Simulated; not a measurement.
CdO:
```xyz
2
Lattice="0.0000 2.3454 2.3454 2.3454 0.0000 2.3454 2.3454 2.3454 0.0000" Properties=species:S:1:pos:R:3 pbc="T T T"
Cd     0.0000     0.0000     0.0000
O      2.3454     2.3454     2.3454
```

Relaxed with PBEsol.

**Question.** Decompose the optical modes at the zone centre into irreducible representations, and say which are infrared and Raman allowed.

**Answer.** Point group m-3m: Γ_opt = T1u. Infrared: T1u. Raman: none.

**Question.** Assign frequencies (DFPT, plane-wave PAW PBEsol).

**Answer.** T1u 254 cm⁻¹.

Space group Fm-3m (rock salt). Symmetry was held in the PBEsol relaxation. The measured gap is 0.84 eV (lower of two indirect gaps; 0 K or low temperature; 100 K; as given in E. Menéndez-Proupin, G. Gutiérrez, E. Palmero et al., Physical Review B (2004), arXiv:cond-mat/0405700), which this level misses. As this level gives no gap, phonon frequencies hold no LO–TO term and depend on the k-mesh and smearing (Fermi–Dirac, 0.1 eV here).

Potentials: the earlier of the program's two PAW sets. The files were generated under PBE; for other functionals the program regenerates the frozen cores, and for LDA and PBEsol the local potential too.
